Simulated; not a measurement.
According to the unnamed program at the PBEsol level (PAW), Ti in the hcp (Mg type) structure (P6_3/mmc) relaxes to a = 2.901 Å, c = 4.586 Å. Ti has 12 nearest neighbours from 2.84 Å (anticuboctahedral).

Electronic character: metallic (no gap).

An equation-of-state fit gives a bulk modulus of 119 GPa. The relaxed-ion elastic constants in GPa are C11 = 168, C12 = 104, C13 = 83.1, C33 = 199, C44 = 38.8. The elastic constants imply a Debye temperature near 373 K. The highest mode at Γ lies at 204 cm⁻¹.

Measured, for comparison: V (Å³/atom) 17.50 [static lattice; 0 K; as given in K. Lejaeghere, V. Van Speybroeck, G. Van Oost et al., Critical reviews in solid state and materials sciences (2013), arXiv:1204.2733] against 16.72; B₀ (GPa) 108 [static lattice; 0 K; as given in Vázquez-Parga, Fernández-Martínez, Viñes, J. Chem. Theory Comput. (2023), doi:10.1021/acs.jctc.3c00612] against 119; C11 (GPa) 176 [0 K or low temperature; 4 K; as given in Alberto Ferrari, Malte Schröder, Yury Lysogorskiy et al., Modelling and Simulation in Materials Science and Engineering (2019), arXiv:1905.01197] against 168. The calculation is for a static lattice.

The cell was relaxed with PBEsol under the symmetry of its start; of distortions, only those at the zone centre were tested. No spin polarisation was allowed. As this level gives no gap, shear constants depend on the k-mesh and smearing (Fermi–Dirac, 0.1 eV here). As this level gives no gap, phonon frequencies hold no LO–TO term and depend on the k-mesh and smearing (Fermi–Dirac, 0.1 eV here). Axis ratios of metals converge slowly with the k-mesh, so a and c are less sure than the volume.

Potentials: the earlier of the program's two PAW sets. The files were generated under PBE; for other functionals the program regenerates the frozen cores, and for LDA and PBEsol the local potential too.
